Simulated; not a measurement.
**N2: harmonic frequencies at the relaxed geometry**

A script is to give harmonic frequencies at the relaxed geometry; the system is N2.

Program: an electronic-structure code, driven from Python. Level of theory: CCSD(T)/cc-pVDZ. These are calculated values, not measurements.

**1. The system**

Bond lengths: N1–N2 1.460 Å.

No structure file is read: the coordinates are typed or built in the script.

**2. Script**

freq.py

```python
"""Vibrations of N2."""

import dft as az
import numpy as np

GEOMETRY = """
N     0.73000    0.00000    0.00000
N    -0.73000    0.00000    0.00000
"""

n2 = az.Crystal.molecule()
for line in GEOMETRY.strip().splitlines():
    symbol, *xyz = line.split()
    n2 = n2.atom(symbol, [float(v) for v in xyz])

calculation = (
    n2.calculation()
    .basis(gaussian="cc-pVDZ")
    .correlation("ccsd_t", electrons="all")
    .scf(lower_state_search="off")
)
symbols = [site.symbol for site in n2.cartesian_sites]
start = np.array([site.position_ang for site in n2.cartesian_sites], dtype=float)
r = calculation.relax(force_tolerance=0.003, max_steps=100).run(threads=1, pin="off").report
end = np.array(r["positions_ang"])

print("final positions (A) and the move of each atom")
for symbol, xyz, old in zip(symbols, end, start):
    print(f"{symbol:2s} {xyz[0]:10.5f} {xyz[1]:10.5f} {xyz[2]:10.5f}   {np.linalg.norm(xyz - old):7.4f}")

# same settings at the minimum
minimum = az.Crystal.molecule()
for symbol, place in zip(symbols, end):
    minimum = minimum.atom(symbol, place.tolist())
vibrating = minimum.calculation()
vibrating = vibrating.basis(gaussian="cc-pVDZ")
vibrating = vibrating.correlation("ccsd_t", electrons="all").scf(lower_state_search="off")
vibrating = vibrating.phonons(temperatures=(298.15, 498.15, 100))
vib = vibrating.run(threads=1, pin="off").report["vibrations"]
sums = vib["harmonic_sums"]
modes = [m["omega_inv_cm"] for m in sums["modes_at_gamma"] if m["rigid_motion"] == "no"]
for number, w in enumerate(modes, start=1):
    print(f"mode {number:2d} {w:9.1f} 1/cm {w / 8065.544 * 1000:8.2f} meV")
print("imaginary modes:", sum(w < 0 for w in modes), " zero-point energy:", round(sums["zero_point_energy_ev"], 4), "eV")
print("T (K)   F_vib (eV)   S_vib (meV/K)   C_vib (meV/K)")
for row in zip(sums["temperatures_k"], sums["vibrational_free_energy_ev"], vib["entropy_ev_per_k"], vib["heat_capacity_ev_per_k"]):
    print(f"{row[0]:6.1f} {row[1]:11.4f} {1000 * row[2]:13.4f} {1000 * row[3]:15.4f}")
```

**3. The input behind the calls**

The engine receives this input (first run):

```yaml
crystal:
  periodic: [false, false, false]
  atoms:
    - { symbol: "N", position_ang: [0.73, 0.0, 0.0] }
    - { symbol: "N", position_ang: [-0.73, 0.0, 0.0] }
basis:
  gaussian:
    orbitals: cc-pVDZ
correlation:
  method: ccsd_t
  electrons: all
scf:
  lower_state_search: "off"
relax:
  f_tol: 0.003
  max_steps: 100
```

**4. Launch**

The run is started by

```
$ python freq.py
```

Without the output at hand: what should come out? Wanted: moves of the relaxation of run 1; energy gained in run 1; last largest force component of run 1; highest frequency; imaginary modes; zero-point energy.

As calculated:

| quantity | value |
| --- | --- |
| runs compared | 2 |
| moves of the relaxation of run 1 | 5 |
| energy gained in run 1 | 3.756 eV |
| last largest force component of run 1 | 0.0007 eV/Å |
| highest frequency | 2342 cm⁻¹ |
| imaginary modes | 0 |
| zero-point energy | 0.145 eV |

The relaxed geometry gives a rotational constant B of 1.9248 cm⁻¹ for the commonest isotopes; measured is 1.44577 cm⁻¹ (“The spectrum of N2 from 4,500 to 15,700 cm^-1 revisited with PGOPHER”, 2019, arxiv:1905.02528), a miss of +33.1 %. So large a miss can be the level of theory's own, or it may mean another phase, state or a wrong row. Run 1: After 5 moves the largest shift is 0.171 Å. The one frequency is real, so the geometry is a minimum. Against the measured frequency of N2, 2326 cm⁻¹ (300 K; “Phase transitions in natural C-O-H-N-S fluid inclusions - implications for gas mixtures and the behavior of solid H2S at low temperatures”, 2021, pmc:8633383), the calculated 2342 cm⁻¹ is off by +0.7 %. 5 values of this kind are on record in papers (2326 to 2359 cm⁻¹); this one was drawn at random among those near their median. The calculated value is harmonic. The frequencies are harmonic and unscaled, in a modest basis.

**Sources of the measured values.**

From “The spectrum of N2 from 4,500 to 15,700 cm^-1 revisited with PGOPHER”, 2019, arxiv:1905.02528, for the gas of N2: rotational constant 1.44577 ± 0.000000219 cm⁻¹.

“Phase transitions in natural C-O-H-N-S fluid inclusions - implications for gas mixtures and the behavior of solid H2S at low temperatures”, 2021, pmc:8633383 reports, for the gas of N2 at 300 K: vibrational band 2326 cm⁻¹.

Cost: 3 timed runs behind this (inputs of 2 atoms) took 1.8 to 4.1 s of wall time each, on one thread of AMD EPYC 9R14 (Zen 4). The hosts were shared with other jobs. The program was a development build.
